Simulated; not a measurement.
# BH₄ (doublet): one geometry, many settings at a displaced geometry (v1)

What do other methods and options give for BH₄ (doublet) at this geometry, and how long do they take?

The runs use an electronic-structure code, Gaussian basis; the settings change from run to run.

19 further runs of the same task are left out: 6 that didn't finish, 13 set aside as unsound or not needed.

## 1. The system

The geometry is a PBE0/def2-TZVP stationary point (not a proven minimum) with its atoms shifted at random (size 0.040 Å).

5 atoms, charge 0, spin multiplicity 2.

Atoms are counted from 1 here; the program's logs count them from 0.

Bond lengths: B1–H2 1.202 Å, B1–H3 1.140 Å, B1–H4 1.244 Å, B1–H5 1.245 Å. Angles: H2–B1–H3 96.7°, H2–B1–H4 99.1°, H2–B1–H5 144.7°, H3–B1–H4 138.5°, H3–B1–H5 96.7°, H4–B1–H5 92.1°.

As a file:

| atom | x (Å) | y (Å) | z (Å) |
| --- | --- | --- | --- |
| B1 | 0.00729 | -0.00026 | 0.01116 |
| H2 | 0.42114 | 0.79609 | 0.81066 |
| H3 | -0.36990 | -0.76479 | 0.76785 |
| H4 | -0.46117 | 0.78873 | -0.82825 |
| H5 | 0.33171 | -0.81718 | -0.86996 |

## 2. MP2 on UHF/6-31G

File in.yaml:

```yaml
crystal:
  periodic: [false, false, false]
  atoms:
    - {symbol: B, position_ang: [0.007292, -0.000265, 0.011160]}
    - {symbol: H, position_ang: [0.421144, 0.796087, 0.810660]}
    - {symbol: H, position_ang: [-0.369904, -0.764792, 0.767854]}
    - {symbol: H, position_ang: [-0.461166, 0.788734, -0.828247]}
    - {symbol: H, position_ang: [0.331715, -0.817181, -0.869965]}
basis:
  gaussian: {orbitals: 6-31G}
magnetization: {spin_polarized: true, initial_magnetization: 1}
correlation: {method: mp2, electrons: valence}
```

Command:

```console
> dft run in.yaml --threads 1 --pin off --events-out ev --progress --plain --max-ram 2393MiB
```

What it wrote:

```text
Functional definition: HF
  name "HF"
  cite "Fock, Z. Phys. 61, 126 (1930) doi:10.1007/BF01340294"
  parent pbe
  exchange = exact_x
  correlation = 0
254 factors; integrals over basis functions are off by at most 2.5e-4 eV
mean field evaluation 1: about -730.1877 eV, gradient 6.9e0 eV
mean field evaluation 2: about -730.1881 eV, gradient 6.9e0 eV
mean field evaluation 4: about -730.5866 eV, gradient 5.8e-1 eV
mean field evaluation 8: about -730.5962 eV, gradient 3.0e-3 eV
mean field -730.59618866 eV, -26.8489147173 hartree, gradient 2.7e-6 eV, S^2 0.762656; 0 other end points of the search recorded, 0 dependent functions left out
1 core orbitals not correlated: weight in the atoms' cores, before any rotation towards them, 1.000 or more for the frozen orbitals, at most 0.000 for the correlated occupied ones
reference -730.59618866 eV, -26.8489147173 hartree; 4, 3 occupied and 12, 13 virtual orbitals, 254 factors
second order -1.87578086 eV of doubles, -0.00000000 eV of singles
Total energy: -732.47196951 eV, -26.9178483923 hartree
```

It took 0.06 s on 1 thread of AMD EPYC 9R45, shared host.

From the report: ⟨S²⟩ of the determinant 0.763 (pure doublet: 0.75).

## 3. CASSCF(3,8)/6-31G

in.yaml, as its differences from that of step 2:

```diff
@@ -10,3 +10,3 @@
   gaussian: {orbitals: 6-31G}
-magnetization: {spin_polarized: true, initial_magnetization: 1}
-correlation: {method: mp2, electrons: valence}
+magnetization: {spin_polarized: false, initial_magnetization: 1}
+correlation: {active_space: {window: {electrons: 3, orbitals: 8}}}
```

Launched as before.

What it wrote:

```text
Functional definition: HF
  name "HF"
  cite "Fock, Z. Phys. 61, 126 (1930) doi:10.1007/BF01340294"
  parent pbe
  exchange = exact_x
  correlation = 0
254 factors; integrals over basis functions are off by at most 2.5e-4 eV
mean field evaluation 1: about -730.1652 eV, gradient 9.3e0 eV
mean field evaluation 2: about -730.1655 eV, gradient 9.3e0 eV
mean field evaluation 4: about -730.5043 eV, gradient 2.2e-1 eV
mean field evaluation 8: about -730.5050 eV, gradient 2.1e-6 eV
mean field -730.50498784 eV, -26.8455631492 hartree, gradient 3.2e-6 eV, S^2 0.750000; 0 other end points of the search recorded, 0 dependent functions left out
reference -730.50498784 eV, -26.8455631492 hartree; 5, 4 occupied and 12, 13 virtual orbitals, 254 factors
state -731.25230203 eV, -26.8730264391 hartree
Total energy: -731.25230203 eV, -26.8730264391 hartree
```

It took 0.39 s on 1 thread of AMD EPYC 9R45, shared host.

From the report: 224 determinants; active occupations 1.96, 1.00, 0.02, 0.01, 0.00, 0.00, 0.00, 0.00.

## 4. CCSDT(Q) on ROHF/6-31G

in.yaml, as its differences from that of step 3:

```diff
@@ -11,2 +11,3 @@
 magnetization: {spin_polarized: false, initial_magnetization: 1}
-correlation: {active_space: {window: {electrons: 3, orbitals: 8}}}
+correlation: {method: ccsdt_q, electrons: valence}
+accuracy: high
```

Launched as before.

What it wrote, cut to the lines that bear on the results:

```text
Functional definition: HF
  name "HF"
  cite "Fock, Z. Phys. 61, 126 (1930) doi:10.1007/BF01340294"
  parent pbe
[...]
411 factors; integrals over basis functions are off by at most 3.0e-9 eV
[...]
mean field -730.50500809 eV, -26.8455638934 hartree, gradient 1.2e-8 eV, S^2 0.750000; 0 other end points of the search recorded, 0 dependent functions left out
[...]
1 core orbitals not correlated: weight in the atoms' cores, before any rotation towards them, 1.000 or more for the frozen orbitals, at most 0.000 for the correlated occupied ones
reference -730.50500809 eV, -26.8455638934 hartree; 4, 3 occupied and 12, 13 virtual orbitals, 411 factors
second order -1.93352426 eV of doubles, -0.04599289 eV of singles
cycle   1  -2.40860317 eV  change   -4.3e-1 eV  update   5.2e-2
[...]
cycle  24  -2.65151409 eV  change   2.3e-10 eV  update  3.5e-10
perturbative correction -0.00118639 eV, -0.0000435991 hartree
Total energy: -733.15770858 eV, -26.9430488380 hartree
```

Wall time 0.48 s (1 thread of AMD EPYC 9R45, shared host).

From the report: correlation -2.6527 eV; T1 0.014; largest double amplitude 0.06.

## 5. CASCI(1,7)/6-31G*

in.yaml, as its differences from that of step 4:

```diff
@@ -9,5 +9,6 @@
 basis:
-  gaussian: {orbitals: 6-31G}
+  gaussian: {orbitals: "6-31G*"}
 magnetization: {spin_polarized: false, initial_magnetization: 1}
-correlation: {method: ccsdt_q, electrons: valence}
-accuracy: high
+correlation: {active_space: {window: {electrons: 1, orbitals: 7}, fixed_orbitals: true}}
+scf: {lower_state_search: off}
+output: {forces: true}
```

The command is unchanged.

What it wrote, cut to the lines that bear on the results:

```text
Functional definition: HF
  name "HF"
  cite "Fock, Z. Phys. 61, 126 (1930) doi:10.1007/BF01340294"
  parent pbe
[...]
267 factors; integrals over basis functions are off by at most 5.1e-4 eV
[...]
mean field -730.84298646 eV, -26.8579843692 hartree, gradient 3.4e-6 eV, S^2 0.750000; 0 other end points of the search recorded, 0 dependent functions left out
reference -730.84298646 eV, -26.8579843692 hartree; 5, 4 occupied and 18, 19 virtual orbitals, 267 factors
state -730.84298646 eV, -26.8579843692 hartree
[...]
Total energy: -730.84298646 eV, -26.8579843692 hartree
Atom 0 at     0.007292    -0.000265     0.011160 Å, force     0.163783     1.125474    -1.488364 eV/Å
Atom 1 at     0.421144     0.796087     0.810660 Å, force     0.363607     0.307058    -0.130567 eV/Å
Atom 2 at    -0.369904    -0.764792     0.767854 Å, force    -0.784108    -1.509992     1.141284 eV/Å
Atom 3 at    -0.461166     0.788734    -0.828247 Å, force     0.164423    -0.279480     0.242663 eV/Å
Atom 4 at     0.331715    -0.817181    -0.869965 Å, force     0.092295     0.356940     0.234983 eV/Å
Dipole moment:     0.006591    -0.015701    -0.035449 e Å
Checks for a lower state left out: starts, cluster_reference, orbital_swaps, neighbouring_geometries, increment
```

Run time: 0.09 s. Hardware: 1 thread of AMD EPYC 9R45, shared host.

From the report: 7 determinants; active occupations 1.00, 0.00, 0.00, 0.00, 0.00, 0.00, 0.00. With so small a space the active step adds no correlation: the energy is the mean field's.

## 6. BCCD(T) on ROHF/def2-mTZVP

in.yaml, as its differences from that of step 5:

```diff
@@ -9,6 +9,4 @@
 basis:
-  gaussian: {orbitals: "6-31G*"}
+  gaussian: {orbitals: def2-mTZVP}
 magnetization: {spin_polarized: false, initial_magnetization: 1}
-correlation: {active_space: {window: {electrons: 1, orbitals: 7}, fixed_orbitals: true}}
-scf: {lower_state_search: off}
-output: {forces: true}
+correlation: {method: bccd_t, electrons: outside_noble_gas}
```

Launched as before.

What it wrote, cut to the lines that bear on the results:

```text
Functional definition: HF
  name "HF"
  cite "Fock, Z. Phys. 61, 126 (1930) doi:10.1007/BF01340294"
  parent pbe
[...]
321 factors; integrals over basis functions are off by at most 9.1e-4 eV
[...]
mean field -731.01122350 eV, -26.8641669665 hartree, gradient 8.4e-6 eV, S^2 0.750000; 0 other end points of the search recorded, 0 dependent functions left out
[...]
1 core orbitals not correlated: weight in the atoms' cores, before any rotation towards them, 1.000 or more for the frozen orbitals, at most 0.000 for the correlated occupied ones
reference -731.01122350 eV, -26.8641669665 hartree; 4, 3 occupied and 26, 27 virtual orbitals, 321 factors
second order -2.65350283 eV of doubles, -0.06211571 eV of singles
cycle   1  -3.16938524 eV  change   -4.5e-1 eV  update   5.2e-2
[...]
cycle  11  -3.35405262 eV  change    6.1e-7 eV  update   2.4e-6
perturbative correction -0.08126053 eV, -0.0029862694 hartree
Total energy: -734.44653666 eV, -26.9904123964 hartree
```

Run time: 0.24 s. Hardware: 1 thread of AMD EPYC 9R45, shared host.

From the report: correlation -3.4353 eV; largest double amplitude 0.04.

## 7. CCSD on UHF/6-31G

in.yaml, as its differences from that of step 6:

```diff
@@ -9,4 +9,4 @@
 basis:
-  gaussian: {orbitals: def2-mTZVP}
-magnetization: {spin_polarized: false, initial_magnetization: 1}
-correlation: {method: bccd_t, electrons: outside_noble_gas}
+  gaussian: {orbitals: 6-31G}
+magnetization: {spin_polarized: true, initial_magnetization: 1}
+correlation: {method: ccsd, electrons: outside_noble_gas}
```

The command is unchanged.

What it wrote, cut to the lines that bear on the results:

```text
Functional definition: HF
  name "HF"
  cite "Fock, Z. Phys. 61, 126 (1930) doi:10.1007/BF01340294"
  parent pbe
[...]
254 factors; integrals over basis functions are off by at most 2.5e-4 eV
[...]
mean field -730.59618866 eV, -26.8489147173 hartree, gradient 2.7e-6 eV, S^2 0.762656; 0 other end points of the search recorded, 0 dependent functions left out
1 core orbitals not correlated: weight in the atoms' cores, before any rotation towards them, 1.000 or more for the frozen orbitals, at most 0.000 for the correlated occupied ones
reference -730.59618866 eV, -26.8489147173 hartree; 4, 3 occupied and 12, 13 virtual orbitals, 254 factors
second order -1.87578086 eV of doubles, -0.00000000 eV of singles
cycle   1  -2.29458242 eV  change   -4.2e-1 eV  update   5.1e-2
[...]
cycle  11  -2.50291740 eV  change    6.0e-7 eV  update   1.6e-6
Total energy: -733.09910606 eV, -26.9408952354 hartree
```

Run time: 0.09 s. Hardware: 1 thread of AMD EPYC 9R45, shared host.

From the report: ⟨S²⟩ of the determinant 0.763 (pure doublet: 0.75); correlation -2.5029 eV; T1 0.015; largest double amplitude 0.06.

## 8. CASSCF(3,4)/6-31G

in.yaml, as its differences from that of step 7:

```diff
@@ -9,4 +9,7 @@
 basis:
-  gaussian: {orbitals: 6-31G}
-magnetization: {spin_polarized: true, initial_magnetization: 1}
-correlation: {method: ccsd, electrons: outside_noble_gas}
+  gaussian: {orbitals: 6-31G, fitting: {mean_field: def2-universal-jkfit}}
+magnetization: {spin_polarized: false, initial_magnetization: 1}
+correlation: {active_space: {window: {electrons: 3, orbitals: 4}}}
+accuracy: high
+scf: {lower_state_search: light}
+output: {forces: true}
```

Same command.

What it wrote, cut to the lines that bear on the results:

```text
Functional definition: HF
  name "HF"
  cite "Fock, Z. Phys. 61, 126 (1930) doi:10.1007/BF01340294"
  parent pbe
[...]
147 factors; integrals over basis functions are off by at most 6.0e-2 eV
[...]
mean field -730.50497451 eV, -26.8455626591 hartree, gradient 2.3e-8 eV, S^2 0.750000; 0 other end points of the search recorded, 0 dependent functions left out
reference -730.50497451 eV, -26.8455626591 hartree; 5, 4 occupied and 12, 13 virtual orbitals, 147 factors
state -731.08655366 eV, -26.8669352986 hartree
the orbitals are reached from a further start. From the first start the search ends at -731.05626219 eV, -26.8658221078 hartree
[...]
Total energy: -731.08655366 eV, -26.8669352986 hartree
Atom 0 at     0.007292    -0.000265     0.011160 Å, force    -0.343875     1.141717    -1.711814 eV/Å
Atom 1 at     0.421144     0.796087     0.810660 Å, force     0.484768     0.556803     0.194043 eV/Å
Atom 2 at    -0.369904    -0.764792     0.767854 Å, force    -0.660212    -1.335928     1.071539 eV/Å
Atom 3 at    -0.461166     0.788734    -0.828247 Å, force     0.273943    -0.365474     0.478074 eV/Å
Atom 4 at     0.331715    -0.817181    -0.869965 Å, force     0.245375     0.002882    -0.031841 eV/Å
Dipole moment:     0.026966    -0.017988    -0.019267 e Å
```

Run time: 0.12 s. Hardware: 1 thread of AMD EPYC 9R45, shared host.

From the report: 24 determinants; active occupations 1.97, 1.00, 0.02, 0.01.

## 9. BCCD on UHF/cc-pVDZ

File in.yaml:

```yaml
crystal:
  periodic: [false, false, false]
  atoms:
    - {symbol: B, position_ang: [0.007292, -0.000265, 0.011160]}
    - {symbol: H, position_ang: [0.421144, 0.796087, 0.810660]}
    - {symbol: H, position_ang: [-0.369904, -0.764792, 0.767854]}
    - {symbol: H, position_ang: [-0.461166, 0.788734, -0.828247]}
    - {symbol: H, position_ang: [0.331715, -0.817181, -0.869965]}
basis:
  gaussian: {orbitals: cc-pVDZ}
magnetization: {spin_polarized: true, initial_magnetization: 1}
correlation: {method: bccd, electrons: valence}
output: {forces: true}
```

Same command.

What it wrote, cut to the lines that bear on the results:

```text
Functional definition: HF
  name "HF"
  cite "Fock, Z. Phys. 61, 126 (1930) doi:10.1007/BF01340294"
  parent pbe
[...]
301 factors; integrals over basis functions are off by at most 6.8e-4 eV
[...]
mean field -731.06810123 eV, -26.8662571844 hartree, gradient 2.2e-6 eV, S^2 0.768201; 1 other end points of the search recorded, 0 dependent functions left out
determinant -731.06810123 eV, -26.8662571844 hartree, with singles and doubles -734.98875900 eV, -27.0103386999 hartree
determinant -727.62591422 eV, -26.7397591450 hartree, with singles and doubles -731.71811940 eV, -26.8901449117 hartree
1 core orbitals not correlated: weight in the atoms' cores, before any rotation towards them, 1.000 or more for the frozen orbitals, at most 0.000 for the correlated occupied ones
reference -731.06810123 eV, -26.8662571844 hartree; 4, 3 occupied and 29, 30 virtual orbitals, 301 factors
second order -3.13554210 eV of doubles, -0.00000000 eV of singles
cycle   1  -3.89390042 eV  change   -2.0e-1 eV  update   1.7e-2
[...]
cycle  11  -3.89941086 eV  change    2.8e-8 eV  update   9.0e-7
[...]
Total energy: -734.96751209 eV, -27.0095578903 hartree
Atom 0 at     0.007292    -0.000265     0.011160 Å, force     0.231227     1.139281    -1.771156 eV/Å
Atom 1 at     0.421144     0.796087     0.810660 Å, force     0.463869     0.540960     0.201060 eV/Å
Atom 2 at    -0.369904    -0.764792     0.767854 Å, force    -0.897741    -1.759925     1.484866 eV/Å
Atom 3 at    -0.461166     0.788734    -0.828247 Å, force     0.036076    -0.043608     0.045752 eV/Å
Atom 4 at     0.331715    -0.817181    -0.869965 Å, force     0.166569     0.123291     0.039478 eV/Å
Dipole moment:     0.002990    -0.012161    -0.025106 e Å
```

Wall time 0.78 s (1 thread of AMD EPYC 9R45, shared host).

From the report: ⟨S²⟩ of the determinant 0.768 (pure doublet: 0.75); correlation -3.8994 eV; largest double amplitude 0.04.

## 10. BCCD(T) on UHF/def2-TZVP

in.yaml, as its differences from that of step 9:

```diff
@@ -9,5 +9,5 @@
 basis:
-  gaussian: {orbitals: cc-pVDZ}
+  gaussian: {orbitals: def2-TZVP}
 magnetization: {spin_polarized: true, initial_magnetization: 1}
-correlation: {method: bccd, electrons: valence}
+correlation: {method: bccd_t, electrons: valence}
 output: {forces: true}
```

The command is unchanged.

What it wrote, cut to the lines that bear on the results:

```text
Functional definition: HF
  name "HF"
  cite "Fock, Z. Phys. 61, 126 (1930) doi:10.1007/BF01340294"
  parent pbe
[...]
390 factors; integrals over basis functions are off by at most 8.3e-4 eV
[...]
mean field -731.36452339 eV, -26.8771504981 hartree, gradient 3.0e-6 eV, S^2 0.770086; 1 other end points of the search recorded, 0 dependent functions left out
determinant -731.36452339 eV, -26.8771504981 hartree, with singles and doubles -735.77098400 eV, -27.0390849386 hartree
determinant -727.93658030 eV, -26.7511759129 hartree, with singles and doubles -732.51549547 eV, -26.9194479417 hartree
1 core orbitals not correlated: weight in the atoms' cores, before any rotation towards them, 1.000 or more for the frozen orbitals, at most 0.000 for the correlated occupied ones
reference -731.36452339 eV, -26.8771504981 hartree; 4, 3 occupied and 50, 51 virtual orbitals, 390 factors
second order -3.60560024 eV of doubles, -0.00000000 eV of singles
cycle   1  -4.33796949 eV  change   -2.8e-1 eV  update   1.9e-2
[...]
cycle  11  -4.34522935 eV  change    2.4e-7 eV  update   9.1e-7
perturbative correction -0.12654833 eV, -0.0046505653 hartree
[...]
Total energy: -735.83630107 eV, -27.0414852965 hartree
Atom 0 at     0.007292    -0.000265     0.011160 Å, force     0.182156     1.048099    -1.649858 eV/Å
Atom 1 at     0.421144     0.796087     0.810660 Å, force     0.323639     0.324511    -0.012354 eV/Å
Atom 2 at    -0.369904    -0.764792     0.767854 Å, force    -0.732970    -1.456786     1.192237 eV/Å
Atom 3 at    -0.461166     0.788734    -0.828247 Å, force     0.150903    -0.206535     0.236366 eV/Å
Atom 4 at     0.331715    -0.817181    -0.869965 Å, force     0.076273     0.290712     0.233608 eV/Å
Dipole moment:     0.002143    -0.010918    -0.024368 e Å
```

Run time: 2.3 s. Hardware: 1 thread of AMD EPYC 9R45, shared host; peak memory 0.29 GiB.

From the report: ⟨S²⟩ of the determinant 0.770 (pure doublet: 0.75); correlation -4.4718 eV; largest double amplitude 0.03.

## 11. The runs in one table

Where basis and cores are those of an earlier FCI/6-31G run (-733.1580 eV), and the state is the same kind, the miss against it is given.

| level | correlated | functions | energy (eV) | from FCI (meV) | time |
| --- | --- | --- | --- | --- | --- |
| MP2 on UHF/6-31G | valence | 17 | -732.4720 | 686.0 | 0.06 s |
| CASSCF(3,8)/6-31G |  | 17 | -731.2523 | 1905.7 | 0.39 s |
| CCSDT(Q) on ROHF/6-31G | valence | 17 | -733.1577 | 0.3 | 0.48 s |
| CASCI(1,7)/6-31G* |  | 23 | -730.8430 |  | 0.09 s |
| BCCD(T) on ROHF/def2-mTZVP | outside noble gas | 31 | -734.4465 |  | 0.24 s |
| CCSD on UHF/6-31G | outside noble gas | 17 | -733.0991 | 58.9 | 0.09 s |
| CASSCF(3,4)/6-31G |  | 17 | -731.0866 | 2071.4 | 0.12 s |
| BCCD on UHF/cc-pVDZ | valence | 34 | -734.9675 |  | 0.78 s |
| BCCD(T) on UHF/def2-TZVP | valence | 55 | -735.8363 |  | 2.3 s |

## 12. Outcome

```
quantity                            value
    runs                                9
quickest         MP2 on UHF/6-31G, 0.06 s
 slowest  BCCD(T) on UHF/def2-TZVP, 2.3 s
```

**Reading.** Total energies in different bases, with other cores or another treatment of relativity can't be set against each other. BCCD(T) on UHF/def2-TZVP took 39 times as long as MP2 on UHF/6-31G; the jobs differ in more than the method. Among the correlated runs with a miss given, it spans +0 to +686 meV. Hartree-Fock, CASSCF and CASCI lack dynamic correlation by design.
